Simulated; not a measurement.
# CH₅ (doublet): one geometry, many settings at distance H1–H2 along a hydrogen transfer = 0.693 Å

Aim: run CH₅ (doublet) at one geometry under a spread of methods and options, and see what each costs and gives.

The runs use an electronic-structure code, Gaussian basis; the settings change from run to run.

7 further runs of the same task are left out: 6 that didn't finish, 1 set aside as unsound or not needed.

## (1) The system

The geometry derives from fragments relaxed apart (PBE0/def2-TZVP) and kept rigid, so it is no stationary point. A hydrogen atom is moved between rigid fragments.

6 atoms, charge 0, spin multiplicity 2.

Atoms are counted from 1 here; the program's logs count them from 0.

Bond lengths: H1–H2 0.693 Å, C3–H4 1.080 Å, C3–H5 1.080 Å, C3–H6 1.080 Å. Angles: H4–C3–H5 120.0°, H4–C3–H6 120.0°, H5–C3–H6 120.0°.

Coordinates:

```
H    -1.8636    0.0000    0.0000
H    -1.1706    0.0000    0.0000
C     0.2034    0.0000    0.0000
H     0.2034   -1.0800    0.0000
H     0.2034    0.5400    0.9353
H     0.2034    0.5400   -0.9353
```

## (2) MP2 on ROHF/6-31G*

Input file in.yaml:

```yaml
crystal:
  periodic: [false, false, false]
  atoms:
    - {symbol: H, position_ang: [-1.863584, 0.000000, 0.000000]}
    - {symbol: H, position_ang: [-1.170584, 0.000000, 0.000000]}
    - {symbol: C, position_ang: [0.203416, 0.000000, 0.000000]}
    - {symbol: H, position_ang: [0.203416, -1.080023, 0.000000]}
    - {symbol: H, position_ang: [0.203416, 0.540011, 0.935327]}
    - {symbol: H, position_ang: [0.203416, 0.540012, -0.935327]}
basis:
  gaussian: {orbitals: "6-31G*"}
magnetization: {spin_polarized: false, initial_magnetization: 1}
correlation: {method: mp2, electrons: valence}
output: {forces: true}
```

The run is started by

```bash
dft run in.yaml --threads 1 --pin off --events-out ev --progress --plain --max-ram 2393MiB
```

The program printed:

```text
Functional definition: HF
  name "HF"
  cite "Fock, Z. Phys. 61, 126 (1930) doi:10.1007/BF01340294"
  parent pbe
  exchange = exact_x
  correlation = 0
302 factors; integrals over basis functions are off by at most 9.5e-4 eV
mean field evaluation 1: about -1104.6348 eV, gradient 1.4e1 eV
mean field evaluation 2: about -1104.6334 eV, gradient 1.4e1 eV
mean field evaluation 4: about -1105.3598 eV, gradient 1.8e0 eV
mean field evaluation 8: about -1105.3807 eV, gradient 8.4e-3 eV
mean field -1105.38071745 eV, -40.6219921121 hartree, gradient 1.8e-6 eV, S^2 0.750000; 0 other end points of the search recorded, 0 dependent functions left out
mean field evaluation 16: about -1105.4512 eV, gradient 3.8e0 eV
1 core orbitals not correlated: weight in the atoms' cores, before any rotation towards them, 1.000 or more for the frozen orbitals, at most 0.000 for the correlated occupied ones
reference -1105.38071745 eV, -40.6219921121 hartree; 5, 4 occupied and 19, 20 virtual orbitals, 302 factors
second order -3.75802790 eV of doubles, -0.10355134 eV of singles
the calculation of the forces begins
Total energy: -1109.24229668 eV, -40.7639025317 hartree
Atom 0 at    -1.863584     0.000000     0.000000 Å, force    -4.918389     0.000000     0.000000 eV/Å
Atom 1 at    -1.170584     0.000000     0.000000 Å, force     1.776109    -0.000000    -0.000000 eV/Å
Atom 2 at     0.203416     0.000000     0.000000 Å, force     1.407803    -0.000009    -0.000000 eV/Å
Atom 3 at     0.203416    -1.080023     0.000000 Å, force     0.578159     0.033657     0.000000 eV/Å
Atom 4 at     0.203416     0.540011     0.935327 Å, force     0.578159    -0.016824    -0.029137 eV/Å
Atom 5 at     0.203416     0.540012    -0.935327 Å, force     0.578159    -0.016824     0.029137 eV/Å
Dipole moment:     0.021031     0.000000     0.000000 e Å
```

Run time: 0.21 s. Hardware: 1 thread of Arm Neoverse V1, shared host.

## (3) HF/cc-pVDZ

in.yaml, as its differences from that of step 2:

```diff
@@ -10,5 +10,6 @@
 basis:
-  gaussian: {orbitals: "6-31G*"}
-magnetization: {spin_polarized: false, initial_magnetization: 1}
-correlation: {method: mp2, electrons: valence}
-output: {forces: true}
+  gaussian: {orbitals: cc-pVDZ, fitting: {mean_field: def2-universal-jkfit}}
+magnetization: {spin_polarized: true, initial_magnetization: 1}
+hamiltonian: {xc: hf}
+scf: {lower_state_search: full}
+output: {forces: true, orbitals: {seedname: orbitals}}
```

The command is unchanged.

The program printed, shortened:

```text
Functional definition: HF
  name "HF"
  cite "Fock, Z. Phys. 61, 126 (1930) doi:10.1007/BF01340294"
  parent pbe
[...]
165 factors; integrals over basis functions are off by at most 2.5e-1 eV
[...]
mean field -1105.72126519 eV, -40.6345070108 hartree, gradient 1.4e-5 eV, S^2 0.772969; 3 other end points of the search recorded, 0 dependent functions left out
[...]
reference -1105.72126519 eV, -40.6345070108 hartree; 6, 5 occupied and 33, 34 virtual orbitals, 165 factors
Total energy: -1105.72126519 eV, -40.6345070108 hartree
Atom 0 at    -1.863584     0.000000     0.000000 Å, force    -5.296662     0.000000    -0.000000 eV/Å
Atom 1 at    -1.170584     0.000000     0.000000 Å, force     1.566402    -0.000000     0.000000 eV/Å
Atom 2 at     0.203416     0.000000     0.000000 Å, force     2.279375    -0.000010    -0.000000 eV/Å
Atom 3 at     0.203416    -1.080023     0.000000 Å, force     0.483628     0.022123    -0.000000 eV/Å
Atom 4 at     0.203416     0.540011     0.935327 Å, force     0.483628    -0.011057    -0.019148 eV/Å
Atom 5 at     0.203416     0.540012    -0.935327 Å, force     0.483628    -0.011057     0.019148 eV/Å
Dipole moment:     0.061160     0.000000     0.000000 e Å
```

It took 0.18 s on 1 thread of Arm Neoverse V1, shared host.

From the report: ⟨S²⟩ of the determinant 0.773 (pure doublet: 0.75).

## (4) CISD/6-31++G**

in.yaml, as its differences from that of step 3:

```diff
@@ -10,6 +10,4 @@
 basis:
-  gaussian: {orbitals: cc-pVDZ, fitting: {mean_field: def2-universal-jkfit}}
-magnetization: {spin_polarized: true, initial_magnetization: 1}
-hamiltonian: {xc: hf}
-scf: {lower_state_search: full}
-output: {forces: true, orbitals: {seedname: orbitals}}
+  gaussian: {orbitals: "6-31++G**"}
+magnetization: {spin_polarized: false, initial_magnetization: 1}
+correlation: {active_space: {ras: {orbitals: [4, 1, 43], electrons: 9, max_holes: 2, max_particles: 2}, fixed_orbitals: true}}
```

Launched as before.

The program printed:

```text
Functional definition: HF
  name "HF"
  cite "Fock, Z. Phys. 61, 126 (1930) doi:10.1007/BF01340294"
  parent pbe
  exchange = exact_x
  correlation = 0
456 factors; integrals over basis functions are off by at most 1.5e-3 eV
mean field evaluation 1: about -1104.3520 eV, gradient 2.0e1 eV
mean field evaluation 2: about -1104.3527 eV, gradient 2.0e1 eV
mean field evaluation 4: about -1105.6722 eV, gradient 2.1e0 eV
mean field evaluation 8: about -1105.7043 eV, gradient 1.9e-3 eV
mean field -1105.70425125 eV, -40.6338817602 hartree, gradient 1.8e-6 eV, S^2 0.750000; 0 other end points of the search recorded, 0 dependent functions left out
reference -1105.70425125 eV, -40.6338817602 hartree; 6, 5 occupied and 43, 44 virtual orbitals, 456 factors
state -1110.91866388 eV, -40.8255078898 hartree
Total energy: -1110.91866388 eV, -40.8255078898 hartree
```

It took 1.8 s on 1 thread of Arm Neoverse V1, shared host.

From the report: 40,571 determinants.

## (5) CISD/cc-pVDZ

in.yaml, as its differences from that of step 4:

```diff
@@ -10,4 +10,6 @@
 basis:
-  gaussian: {orbitals: "6-31++G**"}
+  gaussian: {orbitals: cc-pVDZ, fitting: {mean_field: def2-universal-jkfit}}
 magnetization: {spin_polarized: false, initial_magnetization: 1}
-correlation: {active_space: {ras: {orbitals: [4, 1, 43], electrons: 9, max_holes: 2, max_particles: 2}, fixed_orbitals: true}}
+correlation: {active_space: {ras: {orbitals: [4, 1, 33], electrons: 9, max_holes: 2, max_particles: 2}, fixed_orbitals: true}}
+accuracy: high
+output: {forces: true}
```

Same command.

The program printed, shortened:

```text
Functional definition: HF
  name "HF"
  cite "Fock, Z. Phys. 61, 126 (1930) doi:10.1007/BF01340294"
  parent pbe
[...]
165 factors; integrals over basis functions are off by at most 2.5e-1 eV
[...]
mean field -1105.52670398 eV, -40.6273570185 hartree, gradient 2.4e-8 eV, S^2 0.750000; 0 other end points of the search recorded, 0 dependent functions left out
reference -1105.52670398 eV, -40.6273570185 hartree; 6, 5 occupied and 33, 34 virtual orbitals, 165 factors
state -1110.74098682 eV, -40.8189783783 hartree
[...]
Total energy: -1110.74098682 eV, -40.8189783783 hartree
Atom 0 at    -1.863584     0.000000     0.000000 Å, force    -5.575118     0.000000    -0.000000 eV/Å
Atom 1 at    -1.170584     0.000000     0.000000 Å, force     2.411889    -0.000000     0.000000 eV/Å
Atom 2 at     0.203416     0.000000     0.000000 Å, force     1.768313    -0.000010     0.000000 eV/Å
Atom 3 at     0.203416    -1.080023     0.000000 Å, force     0.464972    -0.346360    -0.000000 eV/Å
Atom 4 at     0.203416     0.540011     0.935327 Å, force     0.464972     0.173185     0.299968 eV/Å
Atom 5 at     0.203416     0.540012    -0.935327 Å, force     0.464972     0.173185    -0.299968 eV/Å
Dipole moment:     0.048414     0.000000     0.000000 e Å
```

Wall time 1.6 s (1 thread of Arm Neoverse V1, shared host).

From the report: 23,742 determinants.

## (6) BCCD on UHF/cc-pVDZ

in.yaml, as its differences from that of step 5:

```diff
@@ -10,6 +10,5 @@
 basis:
-  gaussian: {orbitals: cc-pVDZ, fitting: {mean_field: def2-universal-jkfit}}
-magnetization: {spin_polarized: false, initial_magnetization: 1}
-correlation: {active_space: {ras: {orbitals: [4, 1, 33], electrons: 9, max_holes: 2, max_particles: 2}, fixed_orbitals: true}}
-accuracy: high
+  gaussian: {orbitals: cc-pVDZ}
+magnetization: {spin_polarized: true, initial_magnetization: 1}
+correlation: {method: bccd, electrons: valence}
 output: {forces: true}
```

The command is unchanged.

The program printed, shortened:

```text
Functional definition: HF
  name "HF"
  cite "Fock, Z. Phys. 61, 126 (1930) doi:10.1007/BF01340294"
  parent pbe
[...]
343 factors; integrals over basis functions are off by at most 1.2e-3 eV
[...]
mean field -1105.72139615 eV, -40.6345118235 hartree, gradient 1.6e-6 eV, S^2 0.772970; 1 other end points of the search recorded, 0 dependent functions left out
1 core orbitals not correlated: weight in the atoms' cores, before any rotation towards them, 1.000 or more for the frozen orbitals, at most 0.000 for the correlated occupied ones
reference -1105.72139615 eV, -40.6345118235 hartree; 5, 4 occupied and 33, 34 virtual orbitals, 343 factors
second order -4.50483780 eV of doubles, -0.00000000 eV of singles
cycle   1  -5.09689226 eV  change   -5.9e-1 eV  update   4.9e-2
[...]
cycle  11  -5.30449026 eV  change    6.8e-7 eV  update   1.5e-6
[...]
Total energy: -1111.02588640 eV, -40.8294482449 hartree
Atom 0 at    -1.863584     0.000000     0.000000 Å, force    -5.724476     0.000000    -0.000000 eV/Å
Atom 1 at    -1.170584     0.000000     0.000000 Å, force     2.617104    -0.000000    -0.000000 eV/Å
Atom 2 at     0.203416     0.000000     0.000000 Å, force     1.717942    -0.000010     0.000000 eV/Å
Atom 3 at     0.203416    -1.080023     0.000000 Å, force     0.463143    -0.452399    -0.000000 eV/Å
Atom 4 at     0.203416     0.540011     0.935327 Å, force     0.463143     0.226205     0.391801 eV/Å
Atom 5 at     0.203416     0.540012    -0.935327 Å, force     0.463143     0.226205    -0.391801 eV/Å
Dipole moment:     0.046461     0.000000     0.000000 e Å
```

Run time: 1.9 s. Hardware: 1 thread of Arm Neoverse V1, shared host.

From the report: ⟨S²⟩ of the determinant 0.773 (pure doublet: 0.75); correlation -5.3045 eV; largest double amplitude 0.04.

## (7) CCSD(T) on ROHF/def2-SVPD

in.yaml, as its differences from that of step 6:

```diff
@@ -10,5 +10,5 @@
 basis:
-  gaussian: {orbitals: cc-pVDZ}
-magnetization: {spin_polarized: true, initial_magnetization: 1}
-correlation: {method: bccd, electrons: valence}
-output: {forces: true}
+  gaussian: {orbitals: def2-SVPD}
+magnetization: {spin_polarized: false, initial_magnetization: 1}
+correlation: {method: ccsd_t, electrons: all}
+accuracy: high
```

The command is unchanged.

The program printed, shortened:

```text
Functional definition: HF
  name "HF"
  cite "Fock, Z. Phys. 61, 126 (1930) doi:10.1007/BF01340294"
  parent pbe
[...]
1172 factors; integrals over basis functions are off by at most 3.3e-9 eV
[...]
mean field -1104.72903963 eV, -40.5980433942 hartree, gradient 1.8e-8 eV, S^2 0.750000; 1 other end points of the search recorded, 0 dependent functions left out
[...]
reference -1104.72903963 eV, -40.5980433942 hartree; 6, 5 occupied and 54, 55 virtual orbitals, 1172 factors
second order -4.93253818 eV of doubles, -0.10205166 eV of singles
cycle   1  -5.59171507 eV  change   -5.5e-1 eV  update   5.2e-2
[...]
cycle  20  -5.80708228 eV  change  -1.2e-11 eV  update  8.5e-10
perturbative correction -0.13235456 eV, -0.0048639403 hartree
Total energy: -1110.66847647 eV, -40.8163136720 hartree
```

Run time: 5.5 s. Hardware: 1 thread of Arm Neoverse V1, shared host; peak memory 0.35 GiB.

From the report: correlation -5.9394 eV; T1 0.019; largest double amplitude 0.03.

## (8) CCSDT(Q) on UHF/6-31G

in.yaml, as its differences from that of step 7:

```diff
@@ -10,5 +10,5 @@
 basis:
-  gaussian: {orbitals: def2-SVPD}
-magnetization: {spin_polarized: false, initial_magnetization: 1}
-correlation: {method: ccsd_t, electrons: all}
-accuracy: high
+  gaussian: {orbitals: 6-31G, fitting: {mean_field: def2-universal-jkfit}}
+magnetization: {spin_polarized: true, initial_magnetization: 1}
+correlation: {method: ccsdt_q, electrons: valence}
+output: {forces: true}
```

Launched as before.

The program printed, shortened:

```text
Functional definition: HF
  name "HF"
  cite "Fock, Z. Phys. 61, 126 (1930) doi:10.1007/BF01340294"
  parent pbe
[...]
165 factors; integrals over basis functions are off by at most 4.0e-2 eV
[...]
mean field -1105.23340724 eV, -40.6165785621 hartree, gradient 6.7e-7 eV, S^2 0.773668; 0 other end points of the search recorded, 0 dependent functions left out
1 core orbitals not correlated: weight in the atoms' cores, before any rotation towards them, 1.000 or more for the frozen orbitals, at most 0.000 for the correlated occupied ones
reference -1105.23340724 eV, -40.6165785621 hartree; 5, 4 occupied and 13, 14 virtual orbitals, 165 factors
second order -2.64449284 eV of doubles, -0.00000000 eV of singles
cycle   1  -3.07759202 eV  change   -4.3e-1 eV  update   5.0e-2
[...]
cycle  13  -3.35168587 eV  change    4.8e-7 eV  update   1.9e-7
perturbative correction -0.00254806 eV, -0.0000936393 hartree
[...]
Total energy: -1108.58764117 eV, -40.7398443853 hartree
Atom 0 at    -1.863584     0.000000     0.000000 Å, force    -5.108879     0.000000     0.000000 eV/Å
Atom 1 at    -1.170584     0.000000     0.000000 Å, force     1.545730    -0.000000    -0.000000 eV/Å
Atom 2 at     0.203416     0.000000     0.000000 Å, force     1.725887    -0.000009    -0.000000 eV/Å
Atom 3 at     0.203416    -1.080023     0.000000 Å, force     0.612420    -0.376983     0.000000 eV/Å
Atom 4 at     0.203416     0.540011     0.935327 Å, force     0.612421     0.188496     0.326488 eV/Å
Atom 5 at     0.203416     0.540012    -0.935327 Å, force     0.612421     0.188496    -0.326488 eV/Å
Dipole moment:     0.014825     0.000000    -0.000000 e Å
```

It took 10 s on 1 thread of Arm Neoverse V1, shared host.

From the report: ⟨S²⟩ of the determinant 0.774 (pure doublet: 0.75); correlation -3.3542 eV; T1 0.011; largest double amplitude 0.06.

## (9) All runs side by side

Where basis and cores are those of an earlier UCCSDT(Q)/cc-pVDZ run (-1111.1536 eV), and the state is the same kind, the miss against it is given.

| level | correlated | functions | energy (eV) | from UCCSDT(Q) (meV) | time |
| --- | --- | --- | --- | --- | --- |
| MP2 on ROHF/6-31G* | valence | 25 | -1109.2423 |  | 0.21 s |
| HF/cc-pVDZ |  | 39 | -1105.7213 | 5432.4 | 0.18 s |
| CISD/6-31++G** | outside noble gas | 49 | -1110.9187 |  | 1.8 s |
| CISD/cc-pVDZ | outside noble gas | 39 | -1110.7410 | 412.6 | 1.6 s |
| BCCD on UHF/cc-pVDZ | valence | 39 | -1111.0259 | 127.7 | 1.9 s |
| CCSD(T) on ROHF/def2-SVPD | all | 60 | -1110.6685 |  | 5.5 s |
| CCSDT(Q) on UHF/6-31G | valence | 19 | -1108.5876 |  | 10 s |

## (10) Summary of results

```
quantity                        value
    runs                            7
quickest           HF/cc-pVDZ, 0.18 s
 slowest  CCSDT(Q) on UHF/6-31G, 10 s
```

What this shows: Total energies in different bases, with other cores or another treatment of relativity can't be set against each other. CCSDT(Q) on UHF/6-31G took 56 times as long as HF/cc-pVDZ; the jobs differ in more than the method. Among the correlated runs with a miss given, it spans +128 to +413 meV. Hartree-Fock, CASSCF and CASCI lack dynamic correlation by design.
